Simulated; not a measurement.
# CHF3O: a spread of methods and bases, part 2 of 2

Gaussian basis; the settings change from run to run. Earlier steps stand in the parts before.

## Step 7: B97M-V/pcseg-2

Contents of in.yaml:

```yaml
crystal:
  periodic: [false, false, false]
  atoms:
    - {symbol: O, position_ang: [-0.272565, 0.227670, 1.031365]}
    - {symbol: C, position_ang: [0.125212, -0.213316, -0.170611]}
    - {symbol: F, position_ang: [-0.888477, -0.292342, -1.043321]}
    - {symbol: F, position_ang: [0.648614, -1.415566, -0.023827]}
    - {symbol: F, position_ang: [1.044262, 0.587690, -0.726628]}
    - {symbol: H, position_ang: [-0.657046, 1.105854, 0.933021]}
basis:
  gaussian: {orbitals: pcseg-2}
hamiltonian: {xc: {name: B97M-V}}
output: {forces: true}
```

Started as:

```console
dft run in.yaml --threads 2 --pin off --events-out ev --progress --plain --max-ram 32768MiB --backend cuda --devices 0, --max-vram 18GiB
```

Log:

```text
Functional definition: B97M-V
  name "B97M-V"
  cite "Mardirossian & Head-Gordon, J. Chem. Phys. 142, 074111 (2015) doi:10.1063/1.4907719"
  cite "Becke, J. Chem. Phys. 107, 8554 (1997) doi:10.1063/1.475007"
  cite "Vydrov & Van Voorhis, J. Chem. Phys. 133, 244103 (2010) doi:10.1063/1.3521275"
  # Of w^i u^j: cxij and so on, Table III.
  parameter cx00 = 1.000
  parameter cx01 = 1.308
  parameter cx02 = 1.901
  parameter cx10 = 0.416
  parameter cx11 = 3.070
  parameter css00 = 1.000
  parameter css02 = -1.855
  parameter css10 = -5.668
  parameter css32 = -20.497
  parameter css42 = -20.364
  parameter cos00 = 1.000
  parameter cos01 = 1.573
  parameter cos03 = -6.298
  parameter cos10 = 2.535
  parameter cos32 = -6.427
  parameter b = 6.0
  parameter c = 0.01
  gx(w, u) = cx00 + cx01*u + cx02*u^2 + (cx10 + cx11*u)*w
  gss(w, u) = css00 + css02*u^2 + css10*w + (css32*w^3 + css42*w^4)*u^2
  gos(w, u) = cos00 + cos01*u + cos03*u^3 + cos10*w + cos32*w^3*u^2
  exchange = spin_sum(e_x_unif_s*gx(b97_w, b97_u_x))
  correlation = spin_sum(e_c_pw_mod_same_spin*gss(b97_w, b97_u_same))
      + integral(e_c_pw_mod_opposite_spin*gos(b97_w_opposite, b97_u_opposite)) + vv10(b, c)
831 factors; their error is unknown
mean field evaluation 1: about -11247.7364 eV, gradient 5.8e1 eV
mean field evaluation 2: about -11241.9745 eV, gradient 8.2e1 eV
mean field evaluation 4: about -11252.3894 eV, gradient 3.0e0 eV
mean field evaluation 8: about -11252.4021 eV, gradient 3.3e-2 eV
mean field evaluation 16: about -11252.3509 eV, gradient 4.4e-5 eV
mean field -11252.35085875 eV, -413.5162669416 hartree, gradient 5.0e-5 eV, S^2 0.000000; 0 other end points of the search recorded, 0 dependent functions left out
the calculation of the forces begins
reference -11252.35089300 eV, -413.5162682003 hartree; 21, 21 occupied and 143, 143 virtual orbitals, 831 factors
Total energy: -11252.35089300 eV, -413.5162682003 hartree
Atom 0 at    -0.272565     0.227670     1.031365 Å, force    -0.057401     0.133914    -0.023435 eV/Å
Atom 1 at     0.125212    -0.213316    -0.170611 Å, force    -0.023603     0.047715     0.011078 eV/Å
Atom 2 at    -0.888477    -0.292342    -1.043321 Å, force     0.048598    -0.008026     0.015497 eV/Å
Atom 3 at     0.648614    -1.415566    -0.023827 Å, force    -0.045648     0.096433     0.010831 eV/Å
Atom 4 at     1.044262     0.587690    -0.726628 Å, force    -0.028437    -0.042997     0.002950 eV/Å
Atom 5 at    -0.657046     1.105854     0.933021 Å, force     0.106490    -0.227039    -0.016921 eV/Å
Dipole moment:    -0.178050     0.347755     0.118655 e Å
```

It took 4.8 s on 1 × H100 (card shared with other runs) with 2 threads, shared host; peak host memory 0.81 GiB.

Largest force 0.251 eV/Å, dipole 1.96 D.

## Step 8: revPBE0/def2-SVP

Set apart from the defaults: high accuracy.

Edit in.yaml of step 7 so:

```diff
@@ -10,4 +10,5 @@
 basis:
-  gaussian: {orbitals: pcseg-2}
-hamiltonian: {xc: {name: B97M-V}}
+  gaussian: {orbitals: def2-SVP}
+hamiltonian: {xc: {name: revPBE0}}
+accuracy: high
 output: {forces: true}
```

Launched as before.

Log:

```text
Functional definition: revPBE0
  name "revPBE0"
  cite "Zhang & Yang, Phys. Rev. Lett. 80, 890 (1998) doi:10.1103/PhysRevLett.80.890"
  cite "Adamo & Barone, J. Chem. Phys. 110, 6158 (1999) doi:10.1063/1.478522"
  cite "Perdew, Burke & Ernzerhof, Phys. Rev. Lett. 77, 3865 (1996) doi:10.1103/PhysRevLett.77.3865"
  parameter a = 0.25
  parameter kappa = 1.245
  parameter beta = 0.06672455060314922
  exchange = (1 - a)*pbe_x(kappa = kappa, mu = beta*pi^2/3) + a*exact_x
  correlation = pbe_c(beta = beta)
1638 factors; integrals over basis functions are off by at most 3.2e-9 eV
mean field evaluation 1: about -11233.0132 eV, gradient 5.1e1 eV
mean field evaluation 2: about -11230.1933 eV, gradient 6.7e1 eV
mean field evaluation 4: about -11236.9856 eV, gradient 1.1e0 eV
mean field evaluation 8: about -11237.2151 eV, gradient 1.6e-1 eV
mean field evaluation 16: about -11237.2151 eV, gradient 2.1e-6 eV
mean field -11237.21514172 eV, -412.9600396003 hartree, gradient 8.0e-8 eV, S^2 0.000000; 0 other end points of the search recorded, 0 dependent functions left out
the calculation of the forces begins
reference -11237.21514324 eV, -412.9600396560 hartree; 21, 21 occupied and 54, 54 virtual orbitals, 1638 factors
Total energy: -11237.21514324 eV, -412.9600396560 hartree
Atom 0 at    -0.272565     0.227670     1.031365 Å, force     0.013363    -0.047055     0.048696 eV/Å
Atom 1 at     0.125212    -0.213316    -0.170611 Å, force     0.002119    -0.003267    -0.003888 eV/Å
Atom 2 at    -0.888477    -0.292342    -1.043321 Å, force    -0.071027     0.008648    -0.034277 eV/Å
Atom 3 at     0.648614    -1.415566    -0.023827 Å, force     0.045308    -0.105059     0.015539 eV/Å
Atom 4 at     1.044262     0.587690    -0.726628 Å, force     0.046731     0.062389    -0.014967 eV/Å
Atom 5 at    -0.657046     1.105854     0.933021 Å, force    -0.036495     0.084344    -0.011102 eV/Å
Dipole moment:    -0.185627     0.366286     0.113323 e Å
```

Run time: 4.3 s. Hardware: 1 × H100 (card shared with other runs) with 2 threads, shared host; peak host memory 0.79 GiB.

Largest force 0.115 eV/Å, dipole 2.05 D.

## Step 9: B3LYP/cc-pVDZ

Options: coordinates scaled by 1.12, density fitting with cc-pVTZ-jkfit.

Contents of in.yaml:

```yaml
crystal:
  periodic: [false, false, false]
  atoms:
    - {symbol: O, position_ang: [-0.305273, 0.254991, 1.155129]}
    - {symbol: C, position_ang: [0.140237, -0.238914, -0.191084]}
    - {symbol: F, position_ang: [-0.995094, -0.327423, -1.168519]}
    - {symbol: F, position_ang: [0.726447, -1.585434, -0.026686]}
    - {symbol: F, position_ang: [1.169574, 0.658213, -0.813823]}
    - {symbol: H, position_ang: [-0.735891, 1.238556, 1.044984]}
basis:
  gaussian: {orbitals: cc-pVDZ, fitting: {mean_field: cc-pVTZ-jkfit}}
hamiltonian: {xc: {name: B3LYP}}
```

Launched as before.

Log:

```text
Functional definition: B3LYP
  name "B3LYP"
  cite "Stephens, Devlin, Chabalowski & Frisch, J. Phys. Chem. 98, 11623 (1994) doi:10.1021/j100096a001"
  cite "Becke, Phys. Rev. A 38, 3098 (1988) doi:10.1103/PhysRevA.38.3098"
  cite "Lee, Yang & Parr, Phys. Rev. B 37, 785 (1988) doi:10.1103/PhysRevB.37.785"
  cite "Vosko, Wilk & Nusair, Can. J. Phys. 58, 1200 (1980) doi:10.1139/p80-159"
  parameter a0 = 0.2
  parameter ax = 0.72
  parameter ac = 0.81
  exchange = (1 - a0 - ax)*slater_x + ax*b88_x + a0*exact_x
  correlation = (1 - ac)*vwn_rpa_c + ac*lyp_c
425 factors; integrals over basis functions are off by at most 1.6e-1 eV
mean field evaluation 1: about -11244.1464 eV, gradient 5.8e1 eV
mean field evaluation 2: about -11228.0283 eV, gradient 1.1e2 eV
mean field evaluation 4: about -11249.6920 eV, gradient 3.0e0 eV
mean field evaluation 8: about -11249.7042 eV, gradient 6.8e-2 eV
mean field -11249.70420360 eV, -413.4190041588 hartree, gradient 3.0e-5 eV, S^2 0.000000; 0 other end points of the search recorded, 0 dependent functions left out
reference -11249.70432917 eV, -413.4190087735 hartree; 21, 21 occupied and 54, 54 virtual orbitals, 425 factors
Total energy: -11249.70432917 eV, -413.4190087735 hartree
```

Run time: 3.8 s. Hardware: 1 × H100 (card shared with other runs) with 2 threads, shared host; peak host memory 0.77 GiB.

## Step 10: B97M-V/x2c-TZVPPall

This run has charge +1, multiplicity 2, restricted open-shell orbitals.

Contents of in.yaml:

```yaml
crystal:
  periodic: [false, false, false]
  atoms:
    - {symbol: O, position_ang: [-0.272565, 0.227670, 1.031365]}
    - {symbol: C, position_ang: [0.125212, -0.213316, -0.170611]}
    - {symbol: F, position_ang: [-0.888477, -0.292342, -1.043321]}
    - {symbol: F, position_ang: [0.648614, -1.415566, -0.023827]}
    - {symbol: F, position_ang: [1.044262, 0.587690, -0.726628]}
    - {symbol: H, position_ang: [-0.657046, 1.105854, 0.933021]}
basis:
  gaussian: {orbitals: x2c-TZVPPall}
total_charge: 1
magnetization: {spin_polarized: false, initial_magnetization: 1}
hamiltonian: {xc: {name: B97M-V}}
output: {forces: true}
```

Same command.

Log:

```text
Functional definition: B97M-V
  name "B97M-V"
  cite "Mardirossian & Head-Gordon, J. Chem. Phys. 142, 074111 (2015) doi:10.1063/1.4907719"
  cite "Becke, J. Chem. Phys. 107, 8554 (1997) doi:10.1063/1.475007"
  cite "Vydrov & Van Voorhis, J. Chem. Phys. 133, 244103 (2010) doi:10.1063/1.3521275"
  # Of w^i u^j: cxij and so on, Table III.
  parameter cx00 = 1.000
  parameter cx01 = 1.308
  parameter cx02 = 1.901
  parameter cx10 = 0.416
  parameter cx11 = 3.070
  parameter css00 = 1.000
  parameter css02 = -1.855
  parameter css10 = -5.668
  parameter css32 = -20.497
  parameter css42 = -20.364
  parameter cos00 = 1.000
  parameter cos01 = 1.573
  parameter cos03 = -6.298
  parameter cos10 = 2.535
  parameter cos32 = -6.427
  parameter b = 6.0
  parameter c = 0.01
  gx(w, u) = cx00 + cx01*u + cx02*u^2 + (cx10 + cx11*u)*w
  gss(w, u) = css00 + css02*u^2 + css10*w + (css32*w^3 + css42*w^4)*u^2
  gos(w, u) = cos00 + cos01*u + cos03*u^3 + cos10*w + cos32*w^3*u^2
  exchange = spin_sum(e_x_unif_s*gx(b97_w, b97_u_x))
  correlation = spin_sum(e_c_pw_mod_same_spin*gss(b97_w, b97_u_same))
      + integral(e_c_pw_mod_opposite_spin*gos(b97_w_opposite, b97_u_opposite)) + vv10(b, c)
858 factors; their error is unknown
mean field evaluation 1: about -11242.6575 eV, gradient 6.7e1 eV
mean field evaluation 2: about -11228.7003 eV, gradient 1.1e2 eV
mean field evaluation 4: about -11245.2147 eV, gradient 3.6e1 eV
mean field evaluation 8: about -11244.8175 eV, gradient 3.5e1 eV
mean field evaluation 16: about -11248.4234 eV, gradient 2.1e-2 eV
mean field evaluation 32: about -11248.3508 eV, gradient 3.7e0 eV
mean field evaluation 64: about -11240.1488 eV, gradient 7.1e1 eV
mean field -11248.42340423 eV, -413.3719356504 hartree, gradient 1.5e-5 eV, S^2 0.750000; 10 other end points of the search recorded, 0 dependent functions left out
the calculation of the forces begins
reference -11248.42343182 eV, -413.3719366642 hartree; 21, 20 occupied and 148, 149 virtual orbitals, 858 factors
Total energy: -11248.42343182 eV, -413.3719366642 hartree
Relativity: scalar
Atom 0 at    -0.272565     0.227670     1.031365 Å, force    -0.207819     0.106463     0.980158 eV/Å
Atom 1 at     0.125212    -0.213316    -0.170611 Å, force     2.016033    -2.965062    -4.069418 eV/Å
Atom 2 at    -0.888477    -0.292342    -1.043321 Å, force     0.111597     0.424928     1.358852 eV/Å
Atom 3 at     0.648614    -1.415566    -0.023827 Å, force    -0.560509     1.134202     0.268920 eV/Å
Atom 4 at     1.044262     0.587690    -0.726628 Å, force    -0.743310     0.036080     1.218974 eV/Å
Atom 5 at    -0.657046     1.105854     0.933021 Å, force    -0.615992     1.263388     0.242513 eV/Å
Dipole moment:    -0.360751     0.609602     0.506451 e Å
```

Run time: 19 s. Hardware: 1 × H100 (card shared with other runs) with 2 threads, shared host; peak host memory 0.9 GiB.

Largest force 5.424 eV/Å.

## Step 11: The runs in one table

| level | charge | multiplicity | geometry | functions | energy (eV) | time |
| --- | --- | --- | --- | --- | --- | --- |
| B2GP-PLYP/def2-TZVP | 1 | 2 | scaled, point charge | 161 | -11228.575 | 6.5 s |
| B2PLYP/def2-mTZVP | -1 | 2 | shaken, point charge | 103 | -11246.184 | 3 s |
| B97M-V/cc-pVTZ | 0 | 1 | shaken | 164 | -11251.451 | 4.9 s |
| B3LYP5/def2-mTZVP | 0 | 1 | relaxed | 103 | -11251.477 | 3.1 s |
| PBE0-DH/6-31G* | 0 | 1 | relaxed | 77 | -11238.799 | 3.7 s |
| B97M-V/pcseg-2 | 0 | 1 | relaxed | 164 | -11252.351 | 4.8 s |
| revPBE0/def2-SVP | 0 | 1 | relaxed | 75 | -11237.215 | 4.3 s |
| B3LYP/cc-pVDZ | 0 | 1 | scaled | 75 | -11249.704 | 3.8 s |
| B97M-V/x2c-TZVPPall | 1 | 2 | relaxed | 169 | -11248.423 | 19 s |

## Step 12: What came out

The summary covers parts 1 to 2.

```
                                         quantity                      value
                                             runs                          9
                                         quickest     B2PLYP/def2-mTZVP, 3 s
                                          slowest  B97M-V/x2c-TZVPPall, 19 s
spread of total energies, same state and geometry                    15.1 eV
                  dipole, same state and geometry             1.96 to 2.05 D
```

**Reading.** B97M-V/x2c-TZVPPall took 6 times as long as B2PLYP/def2-mTZVP. The jobs differ in tasks and options as well as level. Total energies at one charge and spin differ by 15 eV between levels, so only differences within one level mean anything. At the PBE0-D4/def2-TZVP geometry and in the same state, runs without warnings or point charges leave forces up to 0.75 eV/Å (B3LYP5/def2-mTZVP). At that geometry and state the dipole changes by 4 % between the lowest and highest value.

Hardware for the timed runs behind this: one NVIDIA H100 GPU, with 2 threads (processor not recorded). Some GPUs were shared with other jobs. The program was a development build.
